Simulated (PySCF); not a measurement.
# [PH4]+ (phosphonium) at B3LYP/STO-6G

Aim: the vertical ionisation energy of [PH4]+ (phosphonium) at B3LYP/STO-6G, from 2 runs. Input form: a Python script.

The results are computed with PySCF 2.14.0.

15 further runs of the same task are left out: 2 that didn't finish, 13 set aside as unsound or not needed.

**1. The system as given**

[PH4]+ has 5 atoms, charge +1, and is taken as a singlet. SMILES: `[PH4+]`. The coordinates come from a GFN2-xTB relaxation.

Bond lengths: P1–H2 1.375 Å, P1–H3 1.375 Å, P1–H4 1.375 Å, P1–H5 1.375 Å. Angles: H2–P1–H3 109.5°, H2–P1–H4 109.5°, H2–P1–H5 109.5°, H3–P1–H4 109.5°, H3–P1–H5 109.5°, H4–P1–H5 109.5°.

**2. The energy at B3LYP/STO-6G**

Contents of run.py:

```python
from pyscf import gto, dft

system = gto.M(
    atom='''
P     -0.000038     0.000000     0.000094
H      2.565228    -0.115897     0.397693
H     -1.166566    -1.920056     1.305820
H     -0.494844    -0.252751    -2.538545
H     -0.903762     2.288723     0.834938
''',
    max_memory=1860,
    basis='sto-6g',
    verbose=3,
    unit='bohr',
    charge=1,
)

mf = dft.RKS(system, xc='b3lyp')
mf.grids.level = 5
mf.conv_tol = 1e-10
mf.kernel()
if not mf.converged:
    mf = mf.newton().run(mf.mo_coeff, mf.mo_occ)

e_final = mf.e_tot
print(f'total energy: {e_final:.8f} hartree')
```

Launch:

```bash
$ OMP_NUM_THREADS=1 python run.py
```

The log of the run:

```text
converged SCF energy = -342.307764722243
total energy: -342.30776472 hartree
```

It took 1.7 s on 1 thread of Arm Neoverse V1, shared host; peak memory 0.2 GiB.

**3. Doublet [PH4]2+ at the same level**

Contents of job.py:

```python
from pyscf import gto, dft

mol = gto.Mole()
mol.atom = '''
P   -0.000020   0.000000   0.000050
H    1.357460  -0.061330   0.210450
H   -0.617320  -1.016050   0.691010
H   -0.261860  -0.133750  -1.343340
H   -0.478250   1.211140   0.441830
'''
mol.max_memory = 1860
mol.verbose = 4
mol.charge = 2
mol.basis = 'sto-6g'
mol.spin = 1
mol.build()

mf = dft.UKS(mol)
mf.xc = 'b3lyp'
mf.grids.level = 5
mf.conv_tol = 1e-10
mf.kernel()
if not mf.converged:
    mf = mf.newton().run(mf.mo_coeff, mf.mo_occ)

energy = mf.e_tot
print('Final energy', energy)
```

Launch:

```bash
$ OMP_NUM_THREADS=1 python job.py
```

The log of the run:

```text
PySCF version 2.14.0

[INPUT] num. atoms = 5
[INPUT] num. electrons = 17
[INPUT] charge = 2
[INPUT] spin (= nelec alpha-beta = 2S) = 1
[INPUT] symmetry False subgroup None
[INPUT] Mole.unit = angstrom
[INPUT] Symbol           X                Y                Z      unit          X                Y                Z       unit  Magmom
[INPUT]  1 P     -0.000020000000   0.000000000000   0.000050000000 AA   -0.000037794522   0.000000000000   0.000094486306 Bohr   0.0
[INPUT]  2 H      1.357460000000  -0.061330000000   0.210450000000 AA    2.565227625052  -0.115896903220   0.397692862915 Bohr   0.0
[INPUT]  3 H     -0.617320000000  -1.016050000000   0.691010000000 AA   -1.166565731217  -1.920056228864   1.305819649336 Bohr   0.0
[INPUT]  4 H     -0.261860000000  -0.133750000000  -1.343340000000 AA   -0.494843682979  -0.252750869161  -2.538544692173 Bohr   0.0
[INPUT]  5 H     -0.478250000000   1.211140000000   0.441830000000 AA   -0.903761519073   2.288722898506   0.834937693617 Bohr   0.0

nuclear repulsion = 24.5037951548301
number of shells = 9
number of NR pGTOs = 78
number of NR cGTOs = 13
basis = sto-6g
ecp = {}

******** <class 'pyscf.dft.uks.UKS'> ********
method = UKS
initial guess = minao
damping factor = 0
level_shift factor = 0
DIIS = <class 'pyscf.scf.diis.CDIIS'>
diis_start_cycle = 1
diis_space = 8
diis_damp = 0
SCF conv_tol = 1e-10
SCF conv_tol_grad = None
SCF max_cycles = 50
direct_scf = True
direct_scf_tol = 1e-13
number electrons alpha = 9  beta = 8
XC library pyscf.dft.libxc version 7.0.0
    S. Lehtola, C. Steigemann, M. J.T. Oliveira, and M. A.L. Marques.,  SoftwareX 7, 1–5 (2018)
XC functionals = b3lyp
    P. J. Stephens, F. J. Devlin, C. F. Chabalowski, and M. J. Frisch.,  J. Phys. Chem. 98, 11623 (1994)
radial grids:
    Treutler-Ahlrichs [JCP 102, 346 (1995); DOI:10.1063/1.469408] (M4) radial grids

becke partition: Becke, JCP 88, 2547 (1988); DOI:10.1063/1.454033
pruning grids: <function nwchem_prune>
grids dens level: 5
symmetrized grids: False
atomic radii adjust function: <function treutler_atomic_radii_adjust>
small_rho_cutoff = 0
Set gradient conv threshold to 1e-05
tot grids = 137752
init E= -342.340174800217
[... the frontier-level lines of each cycle are left out ...]


cycle= 1 E= -341.419289078065  delta_E= 0.921  |g|= 0.24  |ddm|= 1.55
cycle= 2 E= -341.453630813434  delta_E= -0.0343  |g|= 0.133  |ddm|= 0.704
cycle= 3 E= -341.468761081816  delta_E= -0.0151  |g|= 0.00649  |ddm|= 0.245
cycle= 4 E= -341.469066667922  delta_E= -0.000306  |g|= 0.00662  |ddm|= 0.0533
cycle= 5 E= -341.469167760353  delta_E= -0.000101  |g|= 0.00535  |ddm|= 0.018
cycle= 6 E= -341.469466327845  delta_E= -0.000299  |g|= 0.00346  |ddm|= 0.0797
cycle= 7 E= -341.469575221821  delta_E= -0.000109  |g|= 0.000494  |ddm|= 0.0738
cycle= 8 E= -341.46957617604  delta_E= -9.54e-07  |g|= 0.000179  |ddm|= 0.00431
cycle= 9 E= -341.46957633146  delta_E= -1.55e-07  |g|= 5.74e-05  |ddm|= 0.00195
cycle= 10 E= -341.469576354306  delta_E= -2.28e-08  |g|= 1.97e-05  |ddm|= 0.00131
cycle= 11 E= -341.469576355414  delta_E= -1.11e-09  |g|= 1.01e-05  |ddm|= 0.000178
cycle= 12 E= -341.46957635583  delta_E= -4.16e-10  |g|= 7.45e-06  |ddm|= 6.33e-05
cycle= 13 E= -341.469576356197  delta_E= -3.66e-10  |g|= 3.14e-06  |ddm|= 9.25e-05
cycle= 14 E= -341.469576356284  delta_E= -8.68e-11  |g|= 6.62e-07  |ddm|= 6.13e-05
Extra cycle  E= -341.469576356284  delta_E= -6.82e-13  |g|= 2.76e-07  |ddm|= 2.45e-06
converged SCF energy = -341.469576356284  <S^2> = 0.75291973  2S+1 = 2.0029176
Final energy -341.4695763562842
```

It took 4.5 s on 1 thread of Arm Neoverse V1, shared host; peak memory 0.21 GiB.

**4. Summary of results**

Level: B3LYP/STO-6G.

```
                                            quantity          value
                        singlet [PH4]+: total energy  -342.30776 Eh
                         singlet [PH4]+: HOMO energy      -19.14 eV
                         singlet [PH4]+: LUMO energy       -1.37 eV
                       singlet [PH4]+: HOMO–LUMO gap       17.77 eV
                       doublet [PH4]2+: total energy  -341.46958 Eh
 doublet [PH4]2+: HOMO energy (highest over α and β)      -28.29 eV
  doublet [PH4]2+: LUMO energy (lowest over α and β)      -26.43 eV
                               doublet [PH4]2+: ⟨S²⟩          0.753
vertical ionisation energy (to the doublet dication)      22.808 eV
```

What this shows: Removing an electron at fixed nuclei costs 22.81 eV (526 kcal/mol). −ε(HOMO) before ionisation, 19.14 eV, is 3.67 eV below this ionisation energy. In a minimal basis such a difference can be off by several eV, whatever the method. Mulliken charges (singlet [PH4]+) run from +0.09 on H2 to +0.62 on P1; they depend strongly on the basis. Mulliken charges (doublet [PH4]2+) run from +0.29 on H3 to +0.84 on P1; they depend strongly on the basis.
